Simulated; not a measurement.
# The cluster LiH₂−: trial inputs and their diagnosis

2 inputs were typed for the cluster LiH₂−. Each is run as it stands; the log then has to tell whether the result can be used.

Program: an electronic-structure code, Gaussian basis. Level of theory: the settings change from run to run. These are calculated values, not measurements.

1 further run of the same task is left out (set aside as unsound or not needed).

## Step 1: The geometry

An earlier PBE0-D4 in a triple-zeta def2 set relaxation fixed the geometry.

3 atoms, charge -1, spin multiplicity 1.

Atoms are counted from 1 here; the program's logs count them from 0.

Bond lengths: Li1–H2 1.710 Å, Li1–H3 1.710 Å. Angles: H2–Li1–H3 179.7°.

## Step 2: Input 1

in.yaml reads:

```yaml
crystal:
  periodic: [false, false, false]
  atoms:
    - {symbol: Li, position_ang: [-0.001517, 0.002917, -0.000058]}
    - {symbol: H, position_ang: [1.481821, 0.852565, -0.027325]}
    - {symbol: H, position_ang: [-1.480293, -0.855482, 0.027383]}
basis:
  gaussian: {orbitals: cc-pVDZ, point_charges: [{charge: 0.50, position_ang: [4.085, 0.478, -0.156]}]}
total_charge: -1
hamiltonian: {xc: {name: CCSD(T)}}
scf: {lower_state_search: off}
```

Launch:

```bash
dft run in.yaml --threads 4 --pin off --events-out ev --progress --plain --max-ram 3916MiB
```

Output:

```text
Error: YAML parse error: error: line 10 column 19: hamiltonian.xc: no functional is named "CCSD(T)"; the names, which are not case-sensitive, are SVWN5, SPW92, PBE, PBE0, PBEsol, revPBE, revPBE0, RPBE, rPW86-PBE, HSE06, wPBEh, LC-wPBE, HISS, HF, BLYP, B3LYP, B3LYP5, BHLYP, CAM-B3LYP, r2SCAN, r2SCANh, r2SCAN0, r2SCAN50, B97, wB97, wB97X, wB97X-V, B97M-V, wB97M-V, B2PLYP, B2GP-PLYP, PBE0-DH, PBE-QIDH
  --> <input>:10:19
   |
 8 |   gaussian: {orbitals: cc-pVDZ, point_charges: [{charge: 0.50, position_ang: [4.085…
 9 | total_charge: -1
10 | hamiltonian: {xc: {name: CCSD(T)}}
   |                   ^ hamiltonian.xc: no functional is named "CCSD(T)"; the names, which are not case-sensitive, are SVWN5, SPW92, PBE, PBE0, PBEsol, revPBE, revPBE0, RPBE, rPW86-PBE, HSE06, wPBEh, LC-wPBE, HISS, HF, BLYP, B3LYP, B3LYP5, BHLYP, CAM-B3LYP, r2SCAN, r2SCANh, r2SCAN0, r2SCAN50, B97, wB97, wB97X, wB97X-V, B97M-V, wB97M-V, B2PLYP, B2GP-PLYP, PBE0-DH, PBE-QIDH
11 | scf: {lower_state_search: off}
   |
```

Run time: 0.05 s. Hardware: 4 threads of Arm Neoverse V2, shared host.

What is wrong: Refused before any calculation. The method's name isn't one that the program takes here. To mend it, set xc to hf, put the coupled-cluster method under correlation, and drop any dispersion key, and remove the point charge.

## Step 3: Input 2

in.yaml reads:

```yaml
crystal:
  periodic: [false, false, false]
  atoms:
    - {symbol: Li, position_ang: [0.214936, 0.031182, 0.023667]}
    - {symbol: H, position_ang: [1.379563, 0.887525, -0.071082]}
    - {symbol: H, position_ang: [-1.597862, -0.796723, -0.193278]}
basis:
  gaussian: {orbitals: def2-SVP, nuclear_model: gaussian}
total_charge: -1
hamiltonian: {xc: {name: r2SCAN50}}
accuracy: high
relax: {f_tol: 0.001, max_steps: 2}
output: {forces: true}
```

The command is unchanged.

Output:

```text
Functional definition: r2SCAN50
  name "r2SCAN50"
  cite "Bursch, Neugebauer, Ehlert & Grimme, J. Chem. Phys. 156, 134105 (2022) doi:10.1063/5.0086040"
  cite "Furness, Kaplan, Ning, Perdew & Sun, J. Phys. Chem. Lett. 11, 8208 (2020) doi:10.1021/acs.jpclett.0c02405"
  cite "Furness, Kaplan, Ning, Perdew & Sun, J. Phys. Chem. Lett. 11, 9248 (2020) doi:10.1021/acs.jpclett.0c03077"
  parent r2scan
  parameter a = 0.5
  parameter k0 = 0.174
  parameter k1 = 0.065
  parameter a1 = 4.9479
  exchange = (1 - a)*r2scan_x(k0 = k0, k1 = k1, a1 = a1) + a*exact_x
  correlation = r2scan_c
390 factors; integrals over basis functions are off by at most 1.3e-9 eV
mean field evaluation 1: about -235.1418 eV, gradient 4.8e0 eV
mean field evaluation 2: about -235.2612 eV, gradient 6.4e-1 eV
mean field evaluation 4: about -235.2642 eV, gradient 1.1e-1 eV
mean field evaluation 8: about -235.2643 eV, gradient 2.2e-4 eV
mean field evaluation 16: about -235.2643 eV, gradient 3.3e-9 eV
mean field -235.26432325 eV, -8.6458044117 hartree, gradient 3.3e-9 eV, S^2 0.000000; 0 other end points of the search recorded, 0 dependent functions left out
the calculation of the forces begins
reference -235.26432383 eV, -8.6458044328 hartree; 3, 3 occupied and 16, 16 virtual orbitals, 390 factors
relax step   1: F+E_penalty+E_count = -235.26432325 eV  Δ(F+E_penalty+E_count) = +0.000e0 eV  max|allowed force component| = 2.214e0 eV/Å  Δτ_max = 0.0000 Å  (24 SCF iters, accepted)
these checks for a lower state are left out or cut short: starts, cluster_reference, orbital_swaps, neighbouring_geometries, increment
391 factors; integrals over basis functions are off by at most 1.0e-9 eV
mean field -235.58915481 eV, -8.6577417511 hartree, gradient 2.0e-8 eV, S^2 0.000000; 0 other end points of the search recorded, 0 dependent functions left out
the calculation of the forces begins
reference -235.58915539 eV, -8.6577417724 hartree; 3, 3 occupied and 16, 16 virtual orbitals, 391 factors
relax step   2: F+E_penalty+E_count = -235.58915481 eV  Δ(F+E_penalty+E_count) = -3.248e-1 eV  max|allowed force component| = 6.093e-1 eV/Å  Δτ_max = 0.1913 Å  (28 SCF iters, accepted)
Error: geometry relaxation did not converge after 2 steps: max|allowed force component| = 6.09e-1 eV/Å (threshold 1.0e-3). Raise `relax.max_steps` over both its present limit and 2, loosen `relax.f_tol`, or start from a geometry closer to equilibrium. Where this run's directory can be resumed (`checkpoint.write`), a resume goes on for up to `relax.max_steps` more
```

It took 1 s on 4 threads of Arm Neoverse V2, shared host.

What is wrong: It stopped unconverged. The relaxation is allowed too few steps for its threshold. The start was also shaken off the relaxed geometry, so there is far to go. Fix: raise relax.max_steps.

## Step 4: How the tries ended

```csv
input,level,ended,cause,time
1,CCSD(T)/cc-pVDZ,refused,the method's name isn't one that the program takes here,0.05 s
2,r2SCAN50/def2-SVP,not converged,the relaxation is allowed too few steps for its threshold,1 s
```

In words: 1 refused, 1 not converged. A refusal costs next to no computing time.
